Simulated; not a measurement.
# C6H12: single points with varied inputs, part 2 of 2

Gaussian basis; the settings change from run to run. Earlier steps stand in the parts before.

## 6. CAM-B3LYP/6-31G*

Set apart from the defaults: multiplicity 3.

in.yaml reads:

```yaml
crystal:
  periodic: [false, false, false]
  atoms:
    - {symbol: C, position_ang: [1.246895, -1.934814, -1.000741]}
    - {symbol: C, position_ang: [1.663371, -0.679905, -0.310659]}
    - {symbol: C, position_ang: [0.879895, 0.276681, 0.178729]}
    - {symbol: C, position_ang: [-0.615272, 0.345005, 0.165878]}
    - {symbol: C, position_ang: [-1.082817, 1.567930, -0.618758]}
    - {symbol: C, position_ang: [-1.155694, 0.380194, 1.593011]}
    - {symbol: H, position_ang: [1.674675, -1.983195, -2.007329]}
    - {symbol: H, position_ang: [0.164991, -2.030481, -1.091931]}
    - {symbol: H, position_ang: [1.617994, -2.813510, -0.463348]}
    - {symbol: H, position_ang: [2.737908, -0.546744, -0.203200]}
    - {symbol: H, position_ang: [1.364538, 1.129506, 0.654328]}
    - {symbol: H, position_ang: [-1.014547, -0.547021, -0.326195]}
    - {symbol: H, position_ang: [-2.174170, 1.633921, -0.626849]}
    - {symbol: H, position_ang: [-0.696678, 2.487001, -0.167116]}
    - {symbol: H, position_ang: [-0.733068, 1.532163, -1.652649]}
    - {symbol: H, position_ang: [-0.772437, 1.253858, 2.129299]}
    - {symbol: H, position_ang: [-0.858138, -0.510252, 2.150776]}
    - {symbol: H, position_ang: [-2.247434, 0.439672, 1.596745]}
basis:
  gaussian: {orbitals: "6-31G*"}
magnetization: {spin_polarized: true, initial_magnetization: 2}
hamiltonian: {xc: {name: CAM-B3LYP}}
output: {forces: true}
```

On the command line:

```sh
$ dft run in.yaml --threads 2 --pin off --events-out ev --progress --plain --max-ram 32768MiB --backend cpu
```

The program printed:

```text
Functional definition: CAM-B3LYP
  name "CAM-B3LYP"
  cite "Yanai, Tew & Handy, Chem. Phys. Lett. 393, 51 (2004) doi:10.1016/j.cplett.2004.06.011"
  cite "Iikura, Tsuneda, Yanai & Hirao, J. Chem. Phys. 115, 3540 (2001) doi:10.1063/1.1383587"
  cite "Becke, Phys. Rev. A 38, 3098 (1988) doi:10.1103/PhysRevA.38.3098"
  cite "Lee, Yang & Parr, Phys. Rev. B 37, 785 (1988) doi:10.1103/PhysRevB.37.785"
  cite "Vosko, Wilk & Nusair, Can. J. Phys. 58, 1200 (1980) doi:10.1139/p80-159"
  parameter alpha = 0.19
  parameter beta = 0.46
  parameter omega = 0.33/bohr
  parameter ac = 0.81
  # Exact exchange under (alpha + beta erf(omega r))/r, Becke's under what is left of 1/r.
  exchange = (1 - alpha - beta)*b88_x + beta*b88_x_sr(omega) + alpha*exact_x + beta*exact_x_lr(omega)
  correlation = (1 - ac)*vwn5_c + ac*lyp_c
1251 factors; integrals over basis functions are off by at most 7.1e-4 eV
438 factors; integrals over basis functions are off by at most 5.2e-6 eV
mean field evaluation 1: about -6402.5958 eV, gradient 3.5e1 eV
mean field evaluation 2: about -6404.7609 eV, gradient 2.9e1 eV
mean field evaluation 4: about -6408.7714 eV, gradient 1.1e0 eV
mean field evaluation 8: about -6409.1211 eV, gradient 3.7e-2 eV
mean field evaluation 16: about -6409.1212 eV, gradient 4.2e-5 eV
mean field -6409.12116541 eV, -235.5308585703 hartree, gradient 4.3e-5 eV, S^2 2.007140; 0 other end points of the search recorded, 0 dependent functions left out
the calculation of the forces begins
reference -6409.12127970 eV, -235.5308627707 hartree; 25, 23 occupied and 89, 91 virtual orbitals, 1251 factors
Total energy: -6409.12127970 eV, -235.5308627707 hartree
Atom 0 at     1.246895    -1.934814    -1.000741 Å, force     0.064804     0.504708     0.271605 eV/Å
Atom 1 at     1.663371    -0.679905    -0.310659 Å, force     6.287184    -7.627457    -3.904415 eV/Å
Atom 2 at     0.879895     0.276681     0.178729 Å, force    -6.164683     7.628823     3.906879 eV/Å
Atom 3 at    -0.615272     0.345005     0.165878 Å, force     0.550216    -0.171963    -0.070020 eV/Å
Atom 4 at    -1.082817     1.567930    -0.618758 Å, force    -0.163920     0.192599    -0.105655 eV/Å
Atom 5 at    -1.155694     0.380194     1.593011 Å, force    -0.173234     0.023611     0.208207 eV/Å
Atom 6 at     1.674675    -1.983195    -2.007329 Å, force     0.044080    -0.151434    -0.236436 eV/Å
Atom 7 at     0.164991    -2.030481    -1.091931 Å, force    -0.071541    -0.052970    -0.030671 eV/Å
Atom 8 at     1.617994    -2.813510    -0.463348 Å, force     0.033666    -0.284453     0.007412 eV/Å
Atom 9 at     2.737908    -0.546744    -0.203200 Å, force     0.005857    -0.124218    -0.066235 eV/Å
Atom 10 at     1.364538     1.129506     0.654328 Å, force    -0.129441     0.030127     0.011617 eV/Å
Atom 11 at    -1.014547    -0.547021    -0.326195 Å, force    -0.076304    -0.029997    -0.019110 eV/Å
Atom 12 at    -2.174170     1.633921    -0.626849 Å, force    -0.124188     0.036972    -0.031874 eV/Å
Atom 13 at    -0.696678     2.487001    -0.167116 Å, force     0.021775     0.032149     0.021624 eV/Å
Atom 14 at    -0.733068     1.532163    -1.652649 Å, force     0.002375     0.010794    -0.067432 eV/Å
Atom 15 at    -0.772437     1.253858     2.129299 Å, force     0.021770     0.035224     0.016310 eV/Å
Atom 16 at    -0.858138    -0.510252     2.150776 Å, force    -0.001628    -0.050091     0.046228 eV/Å
Atom 17 at    -2.247434     0.439672     1.596745 Å, force    -0.126788    -0.002423     0.041968 eV/Å
Dipole moment:     0.000015    -0.042441    -0.022863 e Å
```

It took 7.5 s on 2 threads of AMD EPYC 7R13, shared host; peak memory 0.45 GiB.

Largest force 10.628 eV/Å, dipole 0.23 D, ⟨S²⟩ 2.007.

## 7. B97M-V/STO-3G

Set apart from the defaults: finite nuclei, high accuracy.

Edit in.yaml of step 6 so:

```diff
@@ -22,5 +22,5 @@
 basis:
-  gaussian: {orbitals: "6-31G*"}
-magnetization: {spin_polarized: true, initial_magnetization: 2}
-hamiltonian: {xc: {name: CAM-B3LYP}}
+  gaussian: {orbitals: STO-3G, nuclear_model: gaussian}
+hamiltonian: {xc: {name: B97M-V}}
+accuracy: high
 output: {forces: true}
```

Same command.

The program printed:

```text
Functional definition: B97M-V
  name "B97M-V"
  cite "Mardirossian & Head-Gordon, J. Chem. Phys. 142, 074111 (2015) doi:10.1063/1.4907719"
  cite "Becke, J. Chem. Phys. 107, 8554 (1997) doi:10.1063/1.475007"
  cite "Vydrov & Van Voorhis, J. Chem. Phys. 133, 244103 (2010) doi:10.1063/1.3521275"
  # Of w^i u^j: cxij and so on, Table III.
  parameter cx00 = 1.000
  parameter cx01 = 1.308
  parameter cx02 = 1.901
  parameter cx10 = 0.416
  parameter cx11 = 3.070
  parameter css00 = 1.000
  parameter css02 = -1.855
  parameter css10 = -5.668
  parameter css32 = -20.497
  parameter css42 = -20.364
  parameter cos00 = 1.000
  parameter cos01 = 1.573
  parameter cos03 = -6.298
  parameter cos10 = 2.535
  parameter cos32 = -6.427
  parameter b = 6.0
  parameter c = 0.01
  gx(w, u) = cx00 + cx01*u + cx02*u^2 + (cx10 + cx11*u)*w
  gss(w, u) = css00 + css02*u^2 + css10*w + (css32*w^3 + css42*w^4)*u^2
  gos(w, u) = cos00 + cos01*u + cos03*u^3 + cos10*w + cos32*w^3*u^2
  exchange = spin_sum(e_x_unif_s*gx(b97_w, b97_u_x))
  correlation = spin_sum(e_c_pw_mod_same_spin*gss(b97_w, b97_u_same))
      + integral(e_c_pw_mod_opposite_spin*gos(b97_w_opposite, b97_u_opposite)) + vv10(b, c)
953 factors; integrals over basis functions are off by at most 3.5e-9 eV
mean field evaluation 1: about -6341.8514 eV, gradient 4.5e0 eV
mean field evaluation 2: about -6341.8624 eV, gradient 3.3e0 eV
mean field evaluation 4: about -6341.8929 eV, gradient 1.5e-1 eV
mean field evaluation 8: about -6341.6902 eV, gradient 1.8e-3 eV
mean field evaluation 16: about -6341.6902 eV, gradient 4.3e-8 eV
mean field -6341.69023568 eV, -233.0528176092 hartree, gradient 4.3e-8 eV, S^2 0.000000; 0 other end points of the search recorded, 0 dependent functions left out
the calculation of the forces begins
reference -6341.69024042 eV, -233.0528177835 hartree; 24, 24 occupied and 18, 18 virtual orbitals, 953 factors
Total energy: -6341.69024042 eV, -233.0528177835 hartree
Atom 0 at     1.246895    -1.934814    -1.000741 Å, force    -0.178685    -0.722846    -0.395391 eV/Å
Atom 1 at     1.663371    -0.679905    -0.310659 Å, force     0.223743     0.430611     0.238326 eV/Å
Atom 2 at     0.879895     0.276681     0.178729 Å, force     0.768247     0.196603     0.130577 eV/Å
Atom 3 at    -0.615272     0.345005     0.165878 Å, force    -0.420571    -0.616682    -0.341755 eV/Å
Atom 4 at    -1.082817     1.567930    -0.618758 Å, force    -0.277964     0.836923    -0.364703 eV/Å
Atom 5 at    -1.155694     0.380194     1.593011 Å, force    -0.317965     0.166500     0.881714 eV/Å
Atom 6 at     1.674675    -1.983195    -2.007329 Å, force     0.059750     0.006779    -0.155298 eV/Å
Atom 7 at     0.164991    -2.030481    -1.091931 Å, force    -0.156862     0.057338     0.025845 eV/Å
Atom 8 at     1.617994    -2.813510    -0.463348 Å, force     0.050551    -0.127972     0.094129 eV/Å
Atom 9 at     2.737908    -0.546744    -0.203200 Å, force     0.310040    -0.041909    -0.011587 eV/Å
Atom 10 at     1.364538     1.129506     0.654328 Å, force     0.044273     0.196076     0.106917 eV/Å
Atom 11 at    -1.014547    -0.547021    -0.326195 Å, force    -0.079018    -0.216751    -0.119762 eV/Å
Atom 12 at    -2.174170     1.633921    -0.626849 Å, force    -0.086433    -0.042515     0.003456 eV/Å
Atom 13 at    -0.696678     2.487001    -0.167116 Å, force     0.033573     0.021118     0.047042 eV/Å
Atom 14 at    -0.733068     1.532163    -1.652649 Å, force     0.040863    -0.055123    -0.105945 eV/Å
Atom 15 at    -0.772437     1.253858     2.129299 Å, force     0.035139     0.049815    -0.006495 eV/Å
Atom 16 at    -0.858138    -0.510252     2.150776 Å, force     0.036608    -0.119696     0.014760 eV/Å
Atom 17 at    -2.247434     0.439672     1.596745 Å, force    -0.085291    -0.018267    -0.041829 eV/Å
Dipole moment:    -0.030978    -0.023776    -0.013806 e Å
```

Wall time 35 s (2 threads of AMD EPYC 7R13, shared host); peak memory 0.62 GiB.

Largest force 0.954 eV/Å, dipole 0.20 D.

## 8. LC-wPBE/6-31G*

Edit in.yaml of step 7 so:

```diff
@@ -22,5 +22,4 @@
 basis:
-  gaussian: {orbitals: STO-3G, nuclear_model: gaussian}
-hamiltonian: {xc: {name: B97M-V}}
-accuracy: high
+  gaussian: {orbitals: "6-31G*"}
+hamiltonian: {xc: {name: LC-wPBE}}
 output: {forces: true}
```

Same command.

The program printed:

```text
Functional definition: LC-wPBE
  name "LC-wPBE"
  cite "Vydrov & Scuseria, J. Chem. Phys. 125, 234109 (2006) doi:10.1063/1.2409292"
  cite "Heyd & Scuseria, J. Chem. Phys. 120, 7274 (2004) doi:10.1063/1.1668634"
  cite "Ernzerhof & Perdew, J. Chem. Phys. 109, 3313 (1998) doi:10.1063/1.476928"
  cite "Perdew, Burke & Ernzerhof, Phys. Rev. Lett. 77, 3865 (1996) doi:10.1103/PhysRevLett.77.3865"
  parent pbe
  parameter omega = 0.4/bohr
  exchange = pbe_x_sr(omega) + exact_x_lr(omega)
  correlation = pbe_c
1530 factors; their error is unknown
492 factors; integrals over basis functions are off by at most 1.2e-5 eV
mean field evaluation 1: about -6410.5061 eV, gradient 3.7e1 eV
mean field evaluation 2: about -6412.7354 eV, gradient 2.1e1 eV
mean field evaluation 4: about -6413.7696 eV, gradient 1.3e0 eV
mean field evaluation 8: about -6413.6629 eV, gradient 4.9e-1 eV
mean field evaluation 16: about -6413.6634 eV, gradient 3.3e-5 eV
mean field -6413.66337913 eV, -235.6977818457 hartree, gradient 3.3e-5 eV, S^2 0.000000; 0 other end points of the search recorded, 0 dependent functions left out
the calculation of the forces begins
reference -6413.66337913 eV, -235.6977818459 hartree; 24, 24 occupied and 90, 90 virtual orbitals, 1530 factors
Total energy: -6413.66337913 eV, -235.6977818459 hartree
Atom 0 at     1.246895    -1.934814    -1.000741 Å, force     0.024000    -0.185305    -0.098469 eV/Å
Atom 1 at     1.663371    -0.679905    -0.310659 Å, force     0.013888     0.157275     0.084518 eV/Å
Atom 2 at     0.879895     0.276681     0.178729 Å, force     0.166836    -0.022923    -0.007708 eV/Å
Atom 3 at    -0.615272     0.345005     0.165878 Å, force    -0.155181    -0.034505    -0.021077 eV/Å
Atom 4 at    -1.082817     1.567930    -0.618758 Å, force    -0.003484     0.026782     0.006169 eV/Å
Atom 5 at    -1.155694     0.380194     1.593011 Å, force    -0.003060     0.019985     0.017054 eV/Å
Atom 6 at     1.674675    -1.983195    -2.007329 Å, force    -0.002849     0.010589    -0.029186 eV/Å
Atom 7 at     0.164991    -2.030481    -1.091931 Å, force    -0.038583    -0.018887    -0.011356 eV/Å
Atom 8 at     1.617994    -2.813510    -0.463348 Å, force    -0.004599    -0.018321     0.024334 eV/Å
Atom 9 at     2.737908    -0.546744    -0.203200 Å, force     0.058151    -0.007025    -0.001231 eV/Å
Atom 10 at     1.364538     1.129506     0.654328 Å, force     0.017678     0.045964     0.025199 eV/Å
Atom 11 at    -1.014547    -0.547021    -0.326195 Å, force    -0.027967    -0.011613    -0.007468 eV/Å
Atom 12 at    -2.174170     1.633921    -0.626849 Å, force    -0.046489     0.007299    -0.007951 eV/Å
Atom 13 at    -0.696678     2.487001    -0.167116 Å, force     0.010257     0.043033     0.015792 eV/Å
Atom 14 at    -0.733068     1.532163    -1.652649 Å, force     0.015982    -0.002274    -0.052463 eV/Å
Atom 15 at    -0.772437     1.253858     2.129299 Å, force     0.009643     0.036618     0.027780 eV/Å
Atom 16 at    -0.858138    -0.510252     2.150776 Å, force     0.013045    -0.045356     0.028043 eV/Å
Atom 17 at    -2.247434     0.439672     1.596745 Å, force    -0.047266    -0.001336     0.008020 eV/Å
Dipole moment:    -0.019896    -0.037697    -0.020917 e Å
```

Run time: 4.4 s. Hardware: 2 threads of AMD EPYC 7R13, shared host.

Largest force 0.211 eV/Å, dipole 0.23 D.

## 9. LC-wPBE/pcseg-2

Edit in.yaml of step 8 so:

```diff
@@ -22,3 +22,3 @@
 basis:
-  gaussian: {orbitals: "6-31G*"}
+  gaussian: {orbitals: pcseg-2}
 hamiltonian: {xc: {name: LC-wPBE}}
```

On the command line:

```sh
$ dft run in.yaml --threads 2 --pin off --events-out ev --progress --plain --max-ram 32768MiB --backend cuda --devices 0, --max-vram 18GiB
```

The program printed:

```text
Functional definition: LC-wPBE
  name "LC-wPBE"
  cite "Vydrov & Scuseria, J. Chem. Phys. 125, 234109 (2006) doi:10.1063/1.2409292"
  cite "Heyd & Scuseria, J. Chem. Phys. 120, 7274 (2004) doi:10.1063/1.1668634"
  cite "Ernzerhof & Perdew, J. Chem. Phys. 109, 3313 (1998) doi:10.1063/1.476928"
  cite "Perdew, Burke & Ernzerhof, Phys. Rev. Lett. 77, 3865 (1996) doi:10.1103/PhysRevLett.77.3865"
  parent pbe
  parameter omega = 0.4/bohr
  exchange = pbe_x_sr(omega) + exact_x_lr(omega)
  correlation = pbe_c
1584 factors; their error is unknown
594 factors; integrals over basis functions are off by at most 2.5e-5 eV
mean field evaluation 1: about -6409.0757 eV, gradient 5.5e1 eV
mean field evaluation 2: about -6413.2427 eV, gradient 3.5e1 eV
mean field evaluation 4: about -6416.1593 eV, gradient 2.3e0 eV
mean field evaluation 8: about -6416.1823 eV, gradient 1.2e-1 eV
mean field evaluation 16: about -6416.0888 eV, gradient 3.2e-4 eV
mean field -6416.08876025 eV, -235.7869129581 hartree, gradient 7.3e-6 eV, S^2 0.000000; 0 other end points of the search recorded, 0 dependent functions left out
the calculation of the forces begins
reference -6416.08876026 eV, -235.7869129585 hartree; 24, 24 occupied and 324, 324 virtual orbitals, 1584 factors
Total energy: -6416.08876026 eV, -235.7869129585 hartree
Atom 0 at     1.246895    -1.934814    -1.000741 Å, force    -0.024777    -0.165664    -0.089662 eV/Å
Atom 1 at     1.663371    -0.679905    -0.310659 Å, force    -0.143211     0.307894     0.160601 eV/Å
Atom 2 at     0.879895     0.276681     0.178729 Å, force     0.286571    -0.218093    -0.108948 eV/Å
Atom 3 at    -0.615272     0.345005     0.165878 Å, force    -0.138507    -0.044601    -0.026066 eV/Å
Atom 4 at    -1.082817     1.567930    -0.618758 Å, force    -0.008926     0.034993    -0.002661 eV/Å
Atom 5 at    -1.155694     0.380194     1.593011 Å, force    -0.009252     0.017331     0.028606 eV/Å
Atom 6 at     1.674675    -1.983195    -2.007329 Å, force    -0.042049     0.023769     0.095358 eV/Å
Atom 7 at     0.164991    -2.030481    -1.091931 Å, force     0.092912     0.002560     0.005027 eV/Å
Atom 8 at     1.617994    -2.813510    -0.463348 Å, force    -0.037047     0.093946    -0.035357 eV/Å
Atom 9 at     2.737908    -0.546744    -0.203200 Å, force    -0.059537     0.000437    -0.001164 eV/Å
Atom 10 at     1.364538     1.129506     0.654328 Å, force    -0.016489    -0.049479    -0.027328 eV/Å
Atom 11 at    -1.014547    -0.547021    -0.326195 Å, force     0.030275     0.086040     0.046894 eV/Å
Atom 12 at    -2.174170     1.633921    -0.626849 Å, force     0.085070    -0.009251     0.000627 eV/Å
Atom 13 at    -0.696678     2.487001    -0.167116 Å, force    -0.027326    -0.070725    -0.029207 eV/Å
Atom 14 at    -0.733068     1.532163    -1.652649 Å, force    -0.024521     0.000237     0.071347 eV/Å
Atom 15 at    -0.772437     1.253858     2.129299 Å, force    -0.027030    -0.062725    -0.044118 eV/Å
Atom 16 at    -0.858138    -0.510252     2.150776 Å, force    -0.021132     0.060263    -0.040178 eV/Å
Atom 17 at    -2.247434     0.439672     1.596745 Å, force     0.084977    -0.006932    -0.003770 eV/Å
Dipole moment:    -0.037602    -0.051247    -0.028804 e Å
```

Run time: 14 s. Hardware: 1 × H100 (card shared with other runs) with 2 threads of AMD EPYC 7R13, shared host; peak host memory 0.89 GiB.

Largest force 0.376 eV/Å, dipole 0.34 D.

## 10. PBE0/def2-TZVPP

Set apart from the defaults: unrestricted orbitals, D4 dispersion, the search for lower states set to off.

Edit in.yaml of step 9 so:

```diff
@@ -22,4 +22,6 @@
 basis:
-  gaussian: {orbitals: pcseg-2}
-hamiltonian: {xc: {name: LC-wPBE}}
+  gaussian: {orbitals: def2-TZVPP}
+magnetization: {spin_polarized: true, initial_magnetization: 0}
+hamiltonian: {xc: {name: PBE0}, dispersion: d4}
+scf: {lower_state_search: off}
 output: {forces: true}
```

Launched as before.

The program printed:

```text
Functional definition: PBE0
  name "PBE0"
  cite "Adamo & Barone, J. Chem. Phys. 110, 6158 (1999) doi:10.1063/1.478522"
  cite "Perdew, Burke & Ernzerhof, Phys. Rev. Lett. 77, 3865 (1996) doi:10.1103/PhysRevLett.77.3865"
  parent pbe
  parameter a = 0.25
  parameter kappa = 0.804
  parameter beta = 0.06672455060314922
  exchange = (1 - a)*pbe_x(kappa = kappa, mu = beta*pi^2/3) + a*exact_x
  correlation = pbe_c(beta = beta)
these checks for a lower state are left out or cut short: stability, starts, cluster_reference, orbital_swaps, neighbouring_geometries, increment
1788 factors; their error is unknown
mean field evaluation 1: about -6398.1049 eV, gradient 5.4e1 eV
mean field evaluation 2: about -6392.8582 eV, gradient 6.1e1 eV
mean field evaluation 4: about -6411.9716 eV, gradient 4.4e0 eV
mean field evaluation 8: about -6412.0623 eV, gradient 3.1e-2 eV
mean field evaluation 16: about -6412.0399 eV, gradient 9.1e-3 eV
mean field -6412.03993609 eV, -235.6381214145 hartree, gradient 2.9e-6 eV, S^2 0.000000; 0 other end points of the search recorded, 0 dependent functions left out
the calculation of the forces begins
reference -6412.03997497 eV, -235.6381228435 hartree; 24, 24 occupied and 330, 330 virtual orbitals, 1788 factors
Total energy: -6412.34467318 eV, -235.6493202959 hartree
Atom 0 at     1.246895    -1.934814    -1.000741 Å, force    -0.003372    -0.016552    -0.008906 eV/Å
Atom 1 at     1.663371    -0.679905    -0.310659 Å, force     0.023508     0.000063     0.000200 eV/Å
Atom 2 at     0.879895     0.276681     0.178729 Å, force     0.007178     0.019762     0.009977 eV/Å
Atom 3 at    -0.615272     0.345005     0.165878 Å, force    -0.005658    -0.023897    -0.010662 eV/Å
Atom 4 at    -1.082817     1.567930    -0.618758 Å, force    -0.007633     0.017225    -0.012434 eV/Å
Atom 5 at    -1.155694     0.380194     1.593011 Å, force    -0.008013    -0.000676     0.019333 eV/Å
Atom 6 at     1.674675    -1.983195    -2.007329 Å, force    -0.010461    -0.000846     0.022469 eV/Å
Atom 7 at     0.164991    -2.030481    -1.091931 Å, force     0.021271     0.000678     0.001579 eV/Å
Atom 8 at     1.617994    -2.813510    -0.463348 Å, force    -0.008927     0.018429    -0.013972 eV/Å
Atom 9 at     2.737908    -0.546744    -0.203200 Å, force    -0.022694    -0.001219    -0.000810 eV/Å
Atom 10 at     1.364538     1.129506     0.654328 Å, force    -0.009060    -0.017119    -0.009656 eV/Å
Atom 11 at    -1.014547    -0.547021    -0.326195 Å, force     0.009266     0.019613     0.010454 eV/Å
Atom 12 at    -2.174170     1.633921    -0.626849 Å, force     0.023183    -0.000420     0.000107 eV/Å
Atom 13 at    -0.696678     2.487001    -0.167116 Å, force    -0.007389    -0.019228    -0.009160 eV/Å
Atom 14 at    -0.733068     1.532163    -1.652649 Å, force    -0.008725     0.002718     0.022326 eV/Å
Atom 15 at    -0.772437     1.253858     2.129299 Å, force    -0.007496    -0.018108    -0.011269 eV/Å
Atom 16 at    -0.858138    -0.510252     2.150776 Å, force    -0.007942     0.020378    -0.010287 eV/Å
Atom 17 at    -2.247434     0.439672     1.596745 Å, force     0.022964    -0.000800     0.000711 eV/Å
Dipole moment:    -0.036780    -0.052478    -0.029438 e Å
Checks for a lower state left out: stability, starts, cluster_reference, orbital_swaps, neighbouring_geometries, increment
```

Wall time 14 s (1 × H100 (card shared with other runs) with 2 threads of AMD EPYC 7R13, shared host); peak host memory 0.94 GiB.

Largest force 0.027 eV/Å, dipole 0.34 D, ⟨S²⟩ 0.000.

## 11. The runs in one table

```csv
level,charge,multiplicity,geometry,functions,energy (eV),time
wB97X/def2-SVP,0,3,shaken,144,-6403.632,20 s
r2SCAN50/6-31G*,0,1,"shaken, point charge",114,-6409.515,4.3 s
revPBE/6-31G*,0,1,relaxed,114,-6415.507,3.2 s
r2SCAN/aug-cc-pVTZ,1,2,shaken,552,-6389.991,40 s
CAM-B3LYP/6-31G*,0,3,relaxed,114,-6409.121,7.5 s
B97M-V/STO-3G,0,1,relaxed,42,-6341.690,35 s
LC-wPBE/6-31G*,0,1,relaxed,114,-6413.663,4.4 s
LC-wPBE/pcseg-2,0,1,relaxed,348,-6416.089,14 s
PBE0/def2-TZVPP,0,1,relaxed,354,-6412.345,14 s
```

## 12. Summary of results

What follows sums up all 2 parts.

| quantity | value |
| --- | --- |
| runs | 9 |
| quickest | revPBE/6-31G*, 3.2 s |
| slowest | r2SCAN/aug-cc-pVTZ, 40 s |
| spread of total energies, same state and geometry | 74.4 eV |
| dipole, same state and geometry | 0.20 to 0.34 D |

What this shows: Run time spans a factor of 12, from revPBE/6-31G* to r2SCAN/aug-cc-pVTZ. The jobs differ in tasks and options as well as level. The totals spread over 74 eV; they can't be compared across methods or bases. At the PBE0-D4/def2-TZVP geometry and in the same state, runs without warnings or point charges leave forces up to 0.95 eV/Å (B97M-V/STO-3G).
